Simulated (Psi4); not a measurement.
# CH2Cl2 (dichloromethane) at M06-2X/aug-cc-pVDZ

What is the energy change on altering one bond length of CH2Cl2 (dichloromethane) at M06-2X/aug-cc-pVDZ? 

The results are computed with Psi4 1.11.

1 further run of the same task is left out (set aside as unsound or not needed).

**Measured values to compare with.**

NIST CCCBDB quotes, for the gas: dipole moment 1.6 D.

The results are compared with them further down.

## (1) The molecule

CH2Cl2 has 5 atoms, charge 0, and is taken as a singlet. SMILES: `ClCCl`. The coordinates come from a PBE0-D4/def2-TZVP relaxation.

Bond lengths: Cl1–C2 1.762 Å, C2–Cl3 1.762 Å, C2–H4 1.086 Å, C2–H5 1.086 Å. Angles: Cl1–C2–Cl3 112.9°, Cl1–C2–H4 108.1°, Cl1–C2–H5 108.1°, Cl3–C2–H4 108.1°, Cl3–C2–H5 108.1°, H4–C2–H5 111.4°.

## (2) Energy and gradient at M06-2X/aug-cc-pVDZ

input.inp

```
memory 1.6 GB

molecule mol {
  0 1
  Cl
  C 1 R2
  Cl 2 R3 1 A3
  H 2 R4 1 A4 3 D4
  H 2 R5 4 A5 1 D5

  R2 = 1.762328
  R3 = 1.762332
  A3 = 112.89516
  R4 = 1.08572
  A4 = 108.14232
  D4 = 119.60839
  R5 = 1.085714
  A5 = 111.42011
  D5 = -118.72019
  symmetry c1
}

set {
  reference            rks
  puream               true
  e_convergence        1e-09
  d_convergence        1e-08
  scf_type             pk
  dft_radial_points    99
  dft_spherical_points 590
}

gradient("m06-2x/aug-cc-pVDZ")
print_variables()
```

Run with:

```bash
$ psi4 input.inp input.out -n 1
```

input.out:

```text
[...]
  Running in c1 symmetry.
[...]
  Nuclear repulsion =  134.840205172745982
[...]
  Multiplicity = 1
[...]
  Nalpha       = 21
  Nbeta        = 21
[...]
    Number of basis functions: 95
[...]
   @RKS iter   1:  -959.61802278592086   -9.62706e-02   2.95043e-03 DIIS/ADIIS
[...]
   @RKS iter  10:  -959.66168087083315   -2.38742e-11   5.27626e-09 DIIS
[...]
    Orbital Energies [Eh]
    ---------------------
    Doubly Occupied:
       1A   -102.678215     2A   -102.678215     3A    -10.672797
       4A     -9.823608     5A     -9.823581     6A     -7.545227
       7A     -7.545225     8A     -7.538090     9A     -7.538089
      10A     -7.537803    11A     -7.537803    12A     -1.014145
      13A     -0.929386    14A     -0.755268    15A     -0.573073
      16A     -0.533241    17A     -0.512293    18A     -0.396960
      19A     -0.396389    20A     -0.375844    21A     -0.370060
[...]
  @RKS Final Energy:  -959.66168087083315
   => Energetics <=
    Nuclear Repulsion Energy =            134.8402051727459821
    One-Electron Energy =               -1591.4124777181805257
    Two-Electron Energy =                 526.6007536769539001
    DFT Exchange-Correlation Energy =     -29.6901620023525652
    Empirical Dispersion Energy =           0.0000000000000000
    VV10 Nonlocal Energy =                  0.0000000000000000
    Total Energy =                       -959.6616808708331519
[...]
 Multipole Moments:
 ------------------------------------------------------------------------------------
     Multipole            Electronic (a.u.)      Nuclear  (a.u.)        Total (a.u.)
 ------------------------------------------------------------------------------------
 L = 1.  Multiply by 2.5417464519 to convert [e a0] to [Debye]
 Dipole X            :         -0.0000091            0.0000106            0.0000016
 Dipole Y            :         -1.9132280            2.4712218            0.5579938
 Dipole Z            :         -1.2688633            1.6389198            0.3700565
 Magnitude           :                                                    0.6695513
[...]
  -Total Gradient:
     Atom            X                  Y                   Z
    ------   -----------------  -----------------  -----------------
       1        0.000000337913     0.000635916340     0.006739371737
       2       -0.000004144757    -0.004819822384    -0.003197934783
       3        0.000000156633     0.006454627337    -0.002035572528
       4       -0.003057821567    -0.001130253410    -0.000749717995
       5        0.003061471183    -0.001132068063    -0.000750577570
[...]
```

Wall time 47 s (1 thread of Intel Xeon Platinum 8488C (Sapphire Rapids), shared host); peak memory 0.93 GiB.

## (3) The distorted shape at the same level

ch2cl2.json

```json
{
  "schema_name": "qcschema_input",
  "schema_version": 1,
  "molecule": {
    "schema_name": "qcschema_molecule",
    "schema_version": 2,
    "symbols": ["Cl", "C", "Cl", "H", "H"],
    "geometry": [3.43422763, -1.93173852, 1.4913454, 0.16152434, -1.44796863, 1.10873255, -0.89614592, 2.42725872, -1.8609267, -0.63956836, -3.13744048, 0.26406277, -0.64977288, -1.07707208, 2.95635558],
    "molecular_charge": 0,
    "molecular_multiplicity": 1,
    "fix_symmetry": "c1",
    "fix_com": true,
    "fix_orientation": true
  },
  "driver": "gradient",
  "model": {
    "method": "m06-2x",
    "basis": "aug-cc-pVDZ"
  },
  "keywords": {
    "reference": "rks",
    "puream": true,
    "e_convergence": 1e-09,
    "d_convergence": 1e-08,
    "scf_type": "pk",
    "dft_radial_points": 99,
    "dft_spherical_points": 590
  }
}
```

Run with:

```bash
$ psi4 --qcschema ch2cl2.json -n 1 --memory 1600MB
```

stdout:

```text
[...]
  Running in c1 symmetry.
[...]
  Nuclear repulsion =  111.870639121437719
[...]
  Multiplicity = 1
[...]
  Nalpha       = 21
  Nbeta        = 21
[...]
    Number of basis functions: 95
[...]
   @RKS iter   1:  -959.50415682881032   -5.07617e-01   3.08293e-03 ADIIS/DIIS
[...]
   @RKS iter  13:  -959.56706012060329   -8.64020e-12   4.44387e-09 DIIS
[...]
    Orbital Energies [Eh]
    ---------------------
    Doubly Occupied:
       1A   -102.727262     2A   -102.649201     3A    -10.725658
       4A     -9.870821     5A     -9.788570     6A     -7.592198
       7A     -7.586139     8A     -7.584480     9A     -7.510373
      10A     -7.503077    11A     -7.503048    12A     -1.014133
      13A     -0.856635    14A     -0.796938    15A     -0.582558
      16A     -0.539364    17A     -0.469053    18A     -0.416569
      19A     -0.362886    20A     -0.352775    21A     -0.352630
[...]
  @RKS Final Energy:  -959.56706012060329
   => Energetics <=
    Nuclear Repulsion Energy =            111.8706391214377192
    One-Electron Energy =               -1545.3446550689618562
    Two-Electron Energy =                 503.5117079656184274
    DFT Exchange-Correlation Energy =     -29.6047521386975312
    Empirical Dispersion Energy =           0.0000000000000000
    VV10 Nonlocal Energy =                  0.0000000000000000
    Total Energy =                       -959.5670601206032870
[...]
 Multipole Moments:
 ------------------------------------------------------------------------------------
     Multipole            Electronic (a.u.)      Nuclear  (a.u.)        Total (a.u.)
 ------------------------------------------------------------------------------------
 L = 1.  Multiply by 2.5417464519 to convert [e a0] to [Debye]
 Dipole X            :        -42.7091618           42.8271939            0.1180320
 Dipole Y            :          3.1766591           -4.4784809           -1.3018218
 Dipole Z            :         -2.5932223            3.5899315            0.9967092
 Magnitude           :                                                    1.6438068
[...]
  -Total Gradient:
     Atom            X                  Y                   Z
    ------   -----------------  -----------------  -----------------
       1        0.024967324565    -0.012990615809     0.010035607220
       2       -0.024442959301    -0.004654955187     0.003475815411
       3       -0.012555841855     0.047109950254    -0.036100139061
       4        0.005983249830    -0.008039504570     0.020020849716
       5        0.006050940866    -0.021405137169     0.002552773915
[...]
```

The result, in JSON:

```text
{
 "driver": "gradient",
 "model": {
  "method": "m06-2x",
  "basis": "aug-cc-pVDZ"
 },
 "success": true,
 "return_result": [0.024967324565178292, -0.012990615809025899, 0.010035607219649172, -0.024442959300610266, -0.004654955187149562, 0.0034758154110320766, -0.01255584185542119, 0.04710995025401395, -0.03610013906127217, 0.00598324982977258, -0.008039504569673603, 0.02002084971644906, 0.006050940866379896, -0.021405137169043638, 0.0025527739153043405],
 "properties": {
  "calcinfo_nbasis": 95,
  "calcinfo_nmo": 95,
  "calcinfo_nalpha": 21,
  "calcinfo_nbeta": 21,
  "calcinfo_natom": 5,
  "nuclear_repulsion_energy": 111.87063912143772,
  "return_energy": -959.5670601206033,
  "return_gradient": [0.024967324565178292, -0.012990615809025899, 0.010035607219649172, -0.024442959300610266, -0.004654955187149562, 0.0034758154110320766, -0.01255584185542119, 0.04710995025401395, -0.03610013906127217, 0.00598324982977258, -0.008039504569673603, 0.02002084971644906, 0.006050940866379896, -0.021405137169043638, 0.0025527739153043405],
  "scf_one_electron_energy": -1545.3446550689619,
  "scf_two_electron_energy": 503.5117079656184,
  "scf_xc_energy": -29.60475213869753,
  "scf_dipole_moment": [0.11803202338924024, -1.301821794263887, 0.9967092132217403],
  "scf_total_energy": -959.5670601206033,
  "scf_total_gradient": [0.024967324565178292, -0.012990615809025899, 0.010035607219649172, -0.024442959300610266, -0.004654955187149562, 0.0034758154110320766, -0.01255584185542119, 0.04710995025401395, -0.03610013906127217, 0.00598324982977258, -0.008039504569673603, 0.02002084971644906, 0.006050940866379896, -0.021405137169043638, 0.0025527739153043405],
  "scf_iterations": 13
 }
}
```

Wall time 48 s (1 thread of Intel Xeon Platinum 8488C (Sapphire Rapids), shared host); peak memory 0.91 GiB.

## (4) Results

At M06-2X/aug-cc-pVDZ:

```
                                                          quantity          value
                                         first shape: total energy  -959.66168 Eh
                                        first shape: dipole moment         1.70 D
                                          first shape: HOMO energy      -10.07 eV
                                          first shape: LUMO energy       -0.20 eV
                                        first shape: HOMO–LUMO gap        9.87 eV
                             first shape: largest force on an atom     0.348 eV/Å
                                     distorted shape: total energy  -959.56706 Eh
                                    distorted shape: dipole moment         4.18 D
                                      distorted shape: HOMO energy       -9.60 eV
                                      distorted shape: LUMO energy       -3.74 eV
                                    distorted shape: HOMO–LUMO gap        5.85 eV
                         distorted shape: largest force on an atom     3.120 eV/Å
energy change with the C2–Cl3 bond stretched from 1.762 to 2.643 Å       2.575 eV
```

With the C2–Cl3 bond stretched from 1.762 to 2.643 Å the energy rises by 2.57 eV (248 kJ/mol). The first shape isn't relaxed at this level, so the change isn't measured from a minimum. The largest force (first shape) is 0.35 eV/Å: the shape isn't a stationary point for this species at this level. The measured dipole moment is 1.60 D (NIST CCCBDB); the computed value is 0.10 D (6 %) too high.
